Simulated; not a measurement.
YGa (Cmcm)

Level of theory: DFT PBEsol, scalar-relativistic, plane waves, PAW.

Cutoff 420 eV; k points 10×10×10 on the computed 4-atom cell (Γ-centred); Gaussian smearing, width 0.10 eV; no spin polarisation.

The structure is relaxed at this level of theory with its symmetry kept. Whether it is the stable form of this composition wasn't checked.

The structure is orthorhombic, space group Cmcm (No. 63). The conventional cell has a = 4.279 Å, b = 10.789 Å, c = 4.014 Å, α = 90.00°, β = 90.00°, γ = 90.00°. Y (site symmetry m2m) has 7 Ga at 3.01 to 3.16 Å as nearest neighbours. Ga (site symmetry m2m) is surrounded by 2 Ga at 2.59 Å.

| Quantity | Value |
| --- | --- |
| Volume per atom | 23.16 Å³ |
| Formation energy from the elements' standard states (uncorrected) | -0.700 eV/atom |
| Kohn–Sham band gap | none (metal) |
| Density of states at the Fermi level | 4.15 states/eV per cell |
| Löwdin character within 0.5 eV of the Fermi level | Y 4d 70 %, Ga 4p 25 % |
| Bulk modulus | 73 GPa |
| Its pressure derivative | 4.2 |
| Bader charges (e) | Y (2 in the cell) 1.40, Ga (2 in the cell) -1.40 |

Timing: 8 of the runs behind this (inputs of 2 to 4 atoms) needed 1.7 s to 2.3 min of wall time each (median 2.1 min), on 1 to 4 threads of AMD EPYC 9R45 (Zen 5) or Arm Neoverse V1 (where recorded). Some hosts were shared with other jobs. The program was a development build.
